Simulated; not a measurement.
# NH (imidogen) at U-wB97M-V/aug-cc-pVTZ

Aim: the vertical electron affinity of NH (imidogen) at U-wB97M-V/aug-cc-pVTZ, from 2 runs. 

The results are computed with an electronic-structure code.

44 further runs of the same task are left out: 44 set aside as unsound or not needed.

**What is known from experiment.**

Q: What is the bond length?
A: The isotope-independent Born–Oppenheimer equilibrium distance is 103.606721 ± 0.000013 pm, derived from a Dunham analysis of rotational and ro-vibrational data for NH, ¹⁵NH, ND and ¹⁵ND [1].

Q: What are the rotational constants of ¹⁵ND?
A: Millimetre and submillimetre-wave spectroscopy of a discharge in ¹⁵N₂, D₂ and argon, in a cell cooled by liquid nitrogen, gives B₀ = 261083.4809 ± 0.0096 MHz and B₁ = 253597.797 ± 0.024 MHz, with 1σ statistical errors [1]. Zero-point motion places B₀ about 1.4 % below the equilibrium constant, as half the step from B₀ to B₁ shows.

Q: How large is the spin-spin splitting?
A: For ¹⁵ND in v = 0, the same spectra give the electron spin-spin parameter λ₀ = 27544.852 ± 0.022 MHz [1]; the zero-field splitting D is 2λ.

Q: What are the hyperfine constants?
A: In v = 0 of ¹⁵ND, the Fermi contact constants b_F are −26.519 ± 0.020 MHz for ¹⁵N and −10.062 ± 0.021 MHz for D, and the dipolar constants c are 95.154 ± 0.056 MHz and 14.236 ± 0.078 MHz [1]. The deuterium quadrupole coupling eQq is 0.271 ± 0.093 MHz [1], so its 1σ error is about a third of the value.

Q: Where does NH emit?
A: A peak at 336.0 nm in the optical emission of an Ar/H₂/N₂ hollow cathode discharge is attributed, with reference to earlier work, to the A ³Π–X ³Σ⁻ band [2]. It is the position of an emission band, not a vertical excitation energy.

Sources

[1] "The rotational spectrum of $^{15}$ND. Isotopic-independent Dunham-type analysis of the imidogen radical" (2018, arXiv:1811.02370)
[2] "Generation of Ammonia in a Pulsed Hollow Cathode Discharge Operated in an Ar/H2/N2 Gas Mixture Detected by Fourier Transform Infrared" (2024, doi:10.1021/acssuschemeng.4c08054)

This is context; the session makes no direct comparison.

### 1 The molecule

NH has 2 atoms, charge 0, and is taken as a triplet. SMILES: `[NH]`. The bond length is the measured one.

Bond lengths: N1–H2 1.036 Å.

### 2 The energy at U-wB97M-V/aug-cc-pVTZ

The input, molecule.yaml:

```yaml
crystal:
  periodic: [false, false, false]
  atoms:
    - {symbol: N, position_ang: [0.000000, 0.000000, 0.000000]}
    - {symbol: H, position_ang: [0.000000, 0.000000, 1.036210]}
basis:
  gaussian:
    orbitals: aug-cc-pVTZ
magnetization:
  spin_polarized: true
  initial_magnetization: 2
hamiltonian:
  xc: {name: wB97M-V}
accuracy: high
output: {orbitals: {seedname: orbitals}}
```

Started as:

```sh
$ dft run molecule.yaml --threads 1 --pin off --max-ram 3480MiB --events-out events.jsonl --progress --plain --runs-dir runs
```

What it wrote:

```text
Warning: RAYON_NUM_THREADS=1 ignored (pool sized by the plan → 1); use --threads N
Functional definition: wB97M-V
  name "wB97M-V"
  parameter omega = 0.3/bohr
  parameter cx = 0.15
  parameter cx01 = 1.007
  parameter cx10 = 0.259
  parameter css00 = 0.443
  parameter css04 = -1.437
  parameter css10 = -4.535
  parameter css20 = -3.390
  parameter css43 = 4.278
  parameter cos00 = 1.000
  parameter cos10 = 1.358
  parameter cos20 = 2.924
  parameter cos21 = -8.812
  parameter cos60 = -1.390
  parameter cos61 = 9.142
  parameter b = 6.0
  parameter c = 0.01
  gx(w, u) = 1 - cx + cx01*u + cx10*w
  gss(w, u) = css00 + css04*u^4 + css10*w + css20*w^2 + css43*w^4*u^3
  gos(w, u) = cos00 + cos10*w + (cos20 + cos21*u)*w^2 + (cos60 + cos61*u)*w^6
  exchange = spin_sum(e_x_unif_sr(omega)*gx(b97_w, b97_u_x)) + cx*exact_x_sr(omega) + exact_x_lr(omega)
  correlation = spin_sum(e_c_pw_mod_same_spin*gss(b97_w, b97_u_same))
      + integral(e_c_pw_mod_opposite_spin*gos(b97_w_opposite, b97_u_opposite)) + vv10(b, c)
897 factors; integrals over basis functions are off by at most 3.1e-9 eV
216 factors; integrals over basis functions are off by at most 2.2e-9 eV
mean field evaluation 1: about -1502.1645 eV, gradient 1.1e1 eV
mean field evaluation 2: about -1502.4876 eV, gradient 6.5e0 eV
mean field evaluation 4: about -1502.6454 eV, gradient 5.8e-1 eV
mean field evaluation 8: about -1502.6478 eV, gradient 3.3e-2 eV
mean field evaluation 16: about -1502.6479 eV, gradient 2.4e-6 eV
mean field -1502.64785890 eV, -55.2212902834 hartree, gradient 5.1e-8 eV, S^2 2.006032; 0 other end points of the search recorded, 0 dependent functions left out
reference -1502.64786300 eV, -55.2212904339 hartree; 5, 3 occupied and 64, 66 virtual orbitals, 897 factors
Total energy: -1502.64786300 eV, -55.2212904339 hartree
```

It took 8.7 s on 1 thread of Arm Neoverse V1, shared host; peak memory 0.27 GiB.

### 3 The doublet anion, same level

The input, job.yaml:

```yaml
crystal:
  periodic: [false, false, false]
  atoms:
    - symbol: "N"
      position_ang: [0.000000, 0.000000, 0.000000]
    - symbol: H
      position_ang: [0.000000, 0.000000, 1.036210]
basis:
  gaussian:
    orbitals: aug-cc-pVTZ
total_charge: -1
magnetization:
  spin_polarized: true
  initial_magnetization: 1
hamiltonian:
  xc: {name: wB97M-V}
accuracy: high
output: {orbitals: {seedname: orbitals}}
```

Started as:

```sh
$ dft run job.yaml --threads 1 --pin off --max-ram 3480MiB --events-out events.jsonl --progress --plain --runs-dir runs
```

What it wrote, shortened:

```text
Warning: RAYON_NUM_THREADS=1 ignored (pool sized by the plan → 1); use --threads N
[... 2 set-up lines as earlier in the session ...]
[...]
  gx(w, u) = 1 - cx + cx01*u + cx10*w
  gss(w, u) = css00 + css04*u^4 + css10*w + css20*w^2 + css43*w^4*u^3
  gos(w, u) = cos00 + cos10*w + (cos20 + cos21*u)*w^2 + (cos60 + cos61*u)*w^6
[...]
      + integral(e_c_pw_mod_opposite_spin*gos(b97_w_opposite, b97_u_opposite)) + vv10(b, c)
897 factors; integrals over basis functions are off by at most 3.1e-9 eV
216 factors; integrals over basis functions are off by at most 2.2e-9 eV
[...]
mean field -1502.96269606 eV, -55.2328603353 hartree, gradient 2.9e-8 eV, S^2 0.758416; 3 other end points of the search recorded, 0 dependent functions left out
reference -1502.96269829 eV, -55.2328604174 hartree; 5, 4 occupied and 64, 65 virtual orbitals, 897 factors
Total energy: -1502.96269829 eV, -55.2328604174 hartree
```

Run time: 20 s. Hardware: 1 thread of Arm Neoverse V1, shared host; peak memory 0.28 GiB.

### 4 Results

At U-wB97M-V/aug-cc-pVTZ:

| quantity | value |
| --- | --- |
| triplet NH: total energy | -55.22129 Eh |
| triplet NH: HOMO energy (highest over α and β) | -12.00 eV |
| triplet NH: LUMO energy (lowest over α and β) | -0.64 eV |
| triplet NH: ⟨S²⟩ | 2.006 |
| doublet anion: total energy | -55.23286 Eh |
| doublet anion: HOMO energy (highest over α and β) | -0.35 eV |
| doublet anion: LUMO energy (lowest over α and β) | 4.07 eV |
| doublet anion: ⟨S²⟩ | 0.758 |
| vertical electron affinity (to the doublet anion) | 0.315 eV |

At fixed nuclei the extra electron is bound by 0.31 eV (7.3 kcal/mol).
